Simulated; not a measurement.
According to LDA in a plane-wave PAW code, Na in the bcc (W type) structure (Im-3m) relaxes to a = 4.053 Å.

Electronic character: metallic (no gap).

An equation-of-state fit gives a bulk modulus of 9.1 GPa. The relaxed-ion elastic constants in GPa are C11 = 10.2, C12 = 8.6, C44 = 7.0. The elastic constants imply a Debye temperature near 171 K.

Measured, for comparison: a (Å) 4.214 [static lattice; 0 K; as given in Daniel Mejia-Rodriguez, S. B. Trickey, Physical review. B. (2018), arXiv:1807.09216] against 4.053; B₀ (GPa) 7.9 [static lattice; 0 K; as given in Daniel Mejia-Rodriguez, S. B. Trickey, Physical review. B. (2018), arXiv:1807.09216] against 9.1; C11 (GPa) 8.2 [temperature not stated; as given in arXiv:1601.06701] against 10.2. The calculation is for a static lattice.

The cell was relaxed with LDA under the symmetry of its start. As this level gives no gap, shear constants depend on the k-mesh and smearing (Fermi–Dirac, 0.1 eV here).

Potentials: the later of the program's two PAW sets.
